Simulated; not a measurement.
# SiO₂ (singlet): correlated methods under varied settings

Aim: run SiO₂ (singlet) at one geometry under a spread of methods and options, and see what each costs and gives.

Computed with an electronic-structure code, Gaussian basis. Level: the settings change from run to run.

22 further runs of the same task are left out: 12 that didn't finish, 10 set aside as unsound or not needed. Runs told in other sessions of the task aren't counted.

## (1) What is computed

The geometry is a PBE0/def2-TZVP stationary point (not a proven minimum) of the parent state, kept for this charge and spin.

3 atoms, charge 0, spin multiplicity 1.

Atoms are counted from 1 here; the program's logs count them from 0.

Bond lengths: Si1–O2 1.578 Å, Si1–O3 1.578 Å. Angles: O2–Si1–O3 111.8°.

## (2) BCCD on UHF/cc-pVDZ

Contents of in.yaml:

```yaml
crystal:
  periodic: [false, false, false]
  atoms:
    - {symbol: Si, position_ang: [0.000000, -0.471221, 0.000000]}
    - {symbol: O, position_ang: [0.000000, 0.413593, -1.306543]}
    - {symbol: O, position_ang: [0.000000, 0.413593, 1.306543]}
basis:
  gaussian: {orbitals: cc-pVDZ}
magnetization: {spin_polarized: true, initial_magnetization: 0}
correlation: {method: bccd, electrons: outside_noble_gas}
```

Launch:

```bash
$ dft run in.yaml --threads 1 --pin off --events-out ev --progress --plain --max-ram 2393MiB
```

Standard output:

```text
Functional definition: HF
  name "HF"
  cite "Fock, Z. Phys. 61, 126 (1930) doi:10.1007/BF01340294"
  parent pbe
  exchange = exact_x
  correlation = 0
443 factors; integrals over basis functions are off by at most 3.6e-4 eV
mean field evaluation 1: about -11925.2991 eV, gradient 4.0e1 eV
mean field evaluation 2: about -11925.3392 eV, gradient 4.0e1 eV
mean field evaluation 4: about -11932.8783 eV, gradient 2.4e0 eV
mean field evaluation 8: about -11933.0127 eV, gradient 2.1e-1 eV
mean field evaluation 16: about -11933.3340 eV, gradient 2.1e0 eV
mean field evaluation 32: about -11934.8725 eV, gradient 2.2e-6 eV
mean field evaluation 64: about -11934.8392 eV, gradient 5.6e-1 eV
mean field evaluation 96: about -11933.2828 eV, gradient 6.9e-4 eV
mean field evaluation 128: about -11933.0145 eV, gradient 2.2e-2 eV
mean field evaluation 160: about -11934.3665 eV, gradient 2.2e-6 eV
mean field evaluation 192: about -11934.7556 eV, gradient 2.2e0 eV
mean field evaluation 224: about -11934.6334 eV, gradient 3.1e0 eV
mean field evaluation 256: about -11934.8706 eV, gradient 2.5e-1 eV
mean field evaluation 288: about -11928.1735 eV, gradient 9.3e-1 eV
mean field evaluation 320: about -11922.6236 eV, gradient 2.7e1 eV
mean field evaluation 352: about -11932.9642 eV, gradient 1.8e-3 eV
mean field evaluation 384: about -11932.9558 eV, gradient 7.3e-1 eV
mean field evaluation 416: about -11933.9179 eV, gradient 2.7e0 eV
mean field evaluation 448: about -11933.8383 eV, gradient 1.1e0 eV
mean field evaluation 480: about -11925.7126 eV, gradient 1.7e1 eV
mean field evaluation 512: about -11934.2947 eV, gradient 1.2e0 eV
mean field evaluation 544: about -11930.2292 eV, gradient 1.2e0 eV
mean field evaluation 576: about -11928.7747 eV, gradient 1.0e-2 eV
mean field evaluation 608: about -11930.4461 eV, gradient 1.9e0 eV
mean field evaluation 640: about -11928.1904 eV, gradient 6.8e-2 eV
mean field evaluation 672: about -11927.7745 eV, gradient 2.5e0 eV
mean field evaluation 704: about -11927.2215 eV, gradient 1.0e1 eV
mean field evaluation 736: about -11926.5776 eV, gradient 2.2e0 eV
mean field evaluation 768: about -11927.5480 eV, gradient 7.6e-2 eV
mean field evaluation 800: about -11928.2667 eV, gradient 9.3e0 eV
mean field evaluation 832: about -11927.3945 eV, gradient 1.3e0 eV
mean field evaluation 864: about -11934.3664 eV, gradient 1.5e-2 eV
mean field evaluation 896: about -11927.2377 eV, gradient 1.0e0 eV
mean field evaluation 928: about -11930.2722 eV, gradient 2.2e-3 eV
mean field evaluation 960: about -11933.6491 eV, gradient 1.1e-3 eV
mean field evaluation 992: about -11932.4720 eV, gradient 4.2e0 eV
mean field evaluation 1024: about -11929.7704 eV, gradient 5.0e0 eV
mean field evaluation 1056: about -11927.7155 eV, gradient 2.7e-2 eV
mean field evaluation 1088: about -11933.2670 eV, gradient 6.2e-1 eV
mean field evaluation 1120: about -11931.5303 eV, gradient 1.2e1 eV
mean field evaluation 1152: about -11927.2289 eV, gradient 5.7e-1 eV
mean field evaluation 1184: about -11934.3665 eV, gradient 1.1e-2 eV
mean field evaluation 1216: about -11933.2826 eV, gradient 5.0e-2 eV
mean field evaluation 1248: about -11933.2416 eV, gradient 6.6e0 eV
mean field evaluation 1280: about -11924.6919 eV, gradient 2.8e1 eV
mean field evaluation 1312: about -11933.8730 eV, gradient 2.3e-2 eV
mean field evaluation 1344: about -11933.4490 eV, gradient 1.7e0 eV
mean field evaluation 1376: about -11931.3576 eV, gradient 1.6e1 eV
mean field evaluation 1408: about -11933.8331 eV, gradient 7.2e-1 eV
mean field evaluation 1440: about -11932.9642 eV, gradient 3.2e-3 eV
mean field evaluation 1472: about -11934.5619 eV, gradient 1.2e0 eV
mean field evaluation 1504: about -11927.0840 eV, gradient 2.0e1 eV
mean field evaluation 1536: about -11931.7547 eV, gradient 4.6e0 eV
mean field -11934.87251177 eV, -438.5984750603 hartree, gradient 2.2e-6 eV, S^2 1.056135; 26 other end points of the search recorded, 0 dependent functions left out
determinant -11934.87251177 eV, -438.5984750603 hartree, with singles and doubles -11946.34764418 eV, -439.0201783982 hartree
determinant -11934.36645565 eV, -438.5798778412 hartree, with singles and doubles -11945.59374743 eV, -438.9924732038 hartree
determinant -11933.95566192 eV, -438.5647814498 hartree, with singles and doubles -11945.15235441 eV, -438.9762523096 hartree
determinant -11933.87299971 eV, -438.5617436696 hartree, with singles and doubles -11945.37040116 eV, -438.9842653799 hartree
determinant -11933.64908553 eV, -438.5535149754 hartree, with singles and doubles -11945.79008207 eV, -438.9996883687 hartree
determinant -11933.28276269 eV, -438.5400528593 hartree, with singles and doubles -11946.25245269 eV, -439.0166801755 hartree
determinant -11932.96416576 eV, -438.5283446382 hartree, with singles and doubles -11943.30908788 eV, -438.9085135139 hartree
determinant -11931.83231554 eV, -438.4867499096 hartree, with singles and doubles -11941.77566812 eV, -438.8521613771 hartree
determinant -11934.87251177 eV, -438.5984750603 hartree, with singles and doubles -11946.47902686 eV, -439.0250066228 hartree
determinant -11933.28276269 eV, -438.5400528593 hartree, with singles and doubles -11946.35776971 eV, -439.0205505048 hartree
7 core orbitals not correlated: weight in the atoms' cores, before any rotation towards them, 1.000 or more for the frozen orbitals, at most 0.000 for the correlated occupied ones
reference -11934.87251177 eV, -438.5984750603 hartree; 8, 8 occupied and 31, 31 virtual orbitals, 443 factors
second order -10.10944811 eV of doubles, -0.00000000 eV of singles
cycle   1  -11.27726294 eV  change    3.3e-1 eV  update   1.3e-1
cycle   2  -11.54501921 eV  change   -2.7e-1 eV  update   4.4e-2
cycle   3  -11.50633123 eV  change    3.9e-2 eV  update   2.0e-2
cycle   4  -11.46325418 eV  change    4.3e-2 eV  update   1.2e-2
cycle   5  -11.45378128 eV  change    9.5e-3 eV  update   8.2e-3
cycle   6  -11.45008405 eV  change    3.7e-3 eV  update   5.9e-3
cycle   7  -11.44477891 eV  change    5.3e-3 eV  update   4.0e-3
cycle   8  -11.43968884 eV  change    5.1e-3 eV  update   2.8e-3
cycle   9  -11.43743554 eV  change    2.3e-3 eV  update   2.2e-3
cycle  10  -11.43667477 eV  change    7.6e-4 eV  update   1.9e-3
cycle  11  -11.43517625 eV  change    1.5e-3 eV  update   1.7e-3
cycle  12  -11.43174274 eV  change    3.4e-3 eV  update   1.5e-3
cycle  13  -11.43177313 eV  change   -3.0e-5 eV  update   1.2e-3
cycle  14  -11.43114832 eV  change    6.2e-4 eV  update   9.0e-4
cycle  15  -11.42896932 eV  change    2.2e-3 eV  update   5.9e-4
cycle  16  -11.42491758 eV  change    4.1e-3 eV  update   4.1e-4
cycle  17  -11.42580997 eV  change   -8.9e-4 eV  update   2.7e-4
cycle  18  -11.42695986 eV  change   -1.1e-3 eV  update   1.7e-4
cycle  19  -11.42623507 eV  change    7.2e-4 eV  update   1.2e-4
cycle  20  -11.42579004 eV  change    4.5e-4 eV  update   7.2e-5
cycle  21  -11.42618555 eV  change   -4.0e-4 eV  update   5.7e-5
cycle  22  -11.42614450 eV  change    4.1e-5 eV  update   2.4e-5
cycle  23  -11.42614353 eV  change    9.7e-7 eV  update   1.4e-5
cycle  24  -11.42613607 eV  change    7.5e-6 eV  update   8.8e-6
cycle  25  -11.42614631 eV  change   -1.0e-5 eV  update   5.1e-6
cycle  26  -11.42614925 eV  change   -2.9e-6 eV  update   3.6e-6
WARN: the results are in doubt because among natural orbitals full CI differs from the method by -0.373 eV
Total energy: -11946.29866102 eV, -439.0183783002 hartree
In doubt: among natural orbitals full CI differs from the method by -0.373 eV
```

It took 14 s on 1 thread of Arm Neoverse V2, shared host.

From the report: ⟨S²⟩ of the determinant 1.056 (pure singlet: 0.00); correlation -11.4261 eV; largest double amplitude 0.09. Mind the lines of doubt at the end of the log.

(Part 1 of 2 ends here.)
